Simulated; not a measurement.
# Black phosphorus, bulk modulus B0

Reference value: 29.8 ± 0.7 GPa (measured, room temperature, not corrected to a static lattice, our sources range from 29.8 to 33.3; as tabulated in Muhammad et al. (2024), arXiv:2307.07533).

```tsv
level (code)	value (GPa)	cell (Å³/atom)
PBE	[?]	21.35
PBEsol	20.3	17.92
PBE-D3(BJ)	[?]	17.63
PBE-D4	25.9	17.72
PBEsol-D3(BJ)	41.3	15.85
rVV10	26.2	20.43
r²SCAN	17.2	20.71
r²SCAN-D4	[?]	19.69
r²SCAN+rVV10	24.9	19.70
```

Problem. Complete the blanks.

Solution. 
- PBE, value (GPa): 7.42
- PBE-D3(BJ), value (GPa): 24.6
- r²SCAN-D4, value (GPa): 24.0

Differences against the reference: PBE -75 %, PBEsol -32 %, PBE-D3(BJ) -17.4 %, PBE-D4 -13.1 %, PBEsol-D3(BJ) +39 %, rVV10 -12.1 %, r²SCAN -42 %, r²SCAN-D4 -19.5 %, r²SCAN+rVV10 -16.4 %.

The reference is not for a static lattice or low temperature, so close values are not ranked against it. Off by more than 29 %, or 41 % on the side where a correction would as a rule narrow the miss (bounds picked here): PBE (-75 %), r²SCAN (-42 %), PBEsol (-32 %).

The reference isn't brought to a static lattice, while the calculations are for one, so the differences are not the levels' errors alone. A static lattice is as a rule stiffer than a warm one, by over a tenth in soft solids.  PBE, r²SCAN, rVV10: for a layered or molecular solid the relaxed cell lies over 5 % above the published volume, where the minimum can be shallow. PBE, PBEsol, r²SCAN: the cell comes from a level without a dispersion term, which matters for the spacing of layers, chains or molecules. PBE-D3(BJ), PBE-D4: the fitted pressure derivative of the bulk modulus is negative, unlike in an ordinary solid, so the value leans on the fit (PBE-D4: 25.9 GPa from energies, 24.6 GPa from pressures), and the order of these two levels is not settled. Each level is taken at its own relaxed cell. Cutoffs differ between the levels. The program's density-functional and Hartree–Fock values are scalar-relativistic unless marked +SOC, with PAW data made under PBE.

Differences are worked out from the printed values.
